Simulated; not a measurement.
# Bi₂Se₃, first-principles data

Bi2Se3:
```cif
data_Bi2Se3
_chemical_formula_sum 'Bi2 Se3'
_space_group_name_H-M_alt 'P 1'
_space_group_IT_number 1
_cell_length_a 10.11399
_cell_length_b 10.11399
_cell_length_c 10.11399
_cell_angle_alpha 23.672
_cell_angle_beta 23.672
_cell_angle_gamma 23.672
loop_
_space_group_symop_operation_xyz
  'x, y, z'
loop_
_atom_site_label
_atom_site_type_symbol
_atom_site_fract_x
_atom_site_fract_y
_atom_site_fract_z
_atom_site_occupancy
Bi1 Bi 0.39898 0.39898 0.39898 1
Bi2 Bi 0.60102 0.60102 0.60102 1
Se1 Se 0.00000 0.00000 0.00000 1
Se2 Se 0.21512 0.21512 0.21512 1
Se3 Se 0.78488 0.78488 0.78488 1
```

Space group R-3m (No. 166); conventional cell a = b = 4.149 Å, c = 29.479 Å, α = β = 90.00°, γ = 120.00°.

Method: r²SCAN+D4 (plane waves, PAW). Structure relaxed to zero pressure with the same functional. Other levels are named where they apply.

**Cell and energy**

```yaml
volume_per_atom: 29.30 Å³
density: 7.42 g/cm³
Formation energy from the elements (no fitted shifts): -0.44 eV/atom
```

**Electronic structure**

```yaml
band_gap: 0.68 eV (direct)
valence_band_maximum: at Γ
conduction_band_minimum: at Γ
electron_effective_mass: 0.11, 0.11, 0.56 mₑ (principal values)
hole_effective_mass: 0.30, 0.30, 0.44 mₑ (principal values)
```

**Mechanics**

```yaml
Bulk modulus (Birch–Murnaghan fit): 25.7 GPa
Pressure derivative B′: 13.3
```

**Charges**

```yaml
bader_charges: Bi +1.11, Se -0.90 to -0.66 e
```

Measured values beside these (the calculation is for a static lattice, so differences also hold thermal and zero-point effects unless the basis says static lattice):

| quantity | measured | r²SCAN+D4 | basis and source |
|---|---|---|---|
| gap (eV) | 0.30 | 0.68 (no spin–orbit coupling) | temperature not stated; as given in Sudong Park, Byungki Ryu, Journal of the Korean Physical Society (2016), arXiv:1610.06451 |
| a (Å) | 4.143 | 4.149 | temperature not stated; as given in Xin Luo, Michael B. Sullivan, Su Ying Quek, Physical Review B (2012), arXiv:1308.1523 |
| c (Å) | 28.636 | 29.479 | temperature not stated; as given in Xin Luo, Michael B. Sullivan, Su Ying Quek, Physical Review B (2012), arXiv:1308.1523 |
| ΔH_f (eV/atom) | -0.29 | -0.44 | room temperature; 298 K; as given in Amanda Wang, Ryan Kingsbury, Matthew McDermott et al., Scientific Reports (2021), doi:10.1038/s41598-021-94550-5 |

The r²SCAN+D4 relaxation kept the symmetry of its start. The references are the lowest solids computed at this level, not always the standard phases. Spin–orbit coupling is left out wherever it is not named.

Potentials: the later of the program's two PAW sets.
